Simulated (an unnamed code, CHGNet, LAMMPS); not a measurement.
## How well does each level of theory give the lattice constant a of rutile GeO2?

Reference value: 4.397 Å (measured, temperature not stated, no zero-point or thermal correction; as tabulated in Saito and Ono (2011), arXiv:1008.4998).

```json
[
 {"level (code)": "ionic model lewis1985b (shell model, LAMMPS)", "value (Å)": "4.236"},
 {"level (code)": "CHGNet 0.3.0", "value (Å)": "4.485"},
 {"level (code)": "LDA (unnamed code)", "value (Å)": "…"},
 {"level (code)": "PBE (unnamed code)", "value (Å)": "4.487"},
 {"level (code)": "PBE-D4 (unnamed code)", "value (Å)": "4.448"},
 {"level (code)": "r²SCAN+rVV10 (unnamed code)", "value (Å)": "4.398"},
 {"level (code)": "HSE06 (unnamed code)", "value (Å)": "…"}
]
```

**Question.** Complete the blanks.

**Answer.** 
- LDA (unnamed code), value (Å): 4.379
- HSE06 (unnamed code), value (Å): 4.408

Differences against the reference: ionic model lewis1985b -3.66 %, CHGNet 0.3.0 +2.00 %, LDA -0.41 %, PBE +2.05 %, PBE-D4 +1.16 %, r²SCAN+rVV10 +0.02 %, HSE06 +0.25 %.

The reference's temperature isn't stated, so close values are not ranked against it. Off by more than 1.25 %, or 1.75 % on the side where a correction would as a rule narrow the miss (bounds picked here): ionic model lewis1985b (-3.66 %), PBE (+2.05 %), CHGNet 0.3.0 (+2.00 %).

The reference isn't brought to a static lattice, while the calculations are for one, so the differences are not the levels' errors alone.  Cutoffs and k meshes differ between the levels. The unnamed code's density-functional and Hartree–Fock values are scalar-relativistic unless marked +SOC, with PAW data made under PBE.

Empirical potentials (ionic model lewis1985b) are fitted to chosen data: where that held the value shown, agreement is built in, and what lay outside the fit can be far off. Machine-learned potentials (CHGNet 0.3.0) are trained on DFT data: a solid inside that data is no test of them.

Differences are worked out from the printed values.
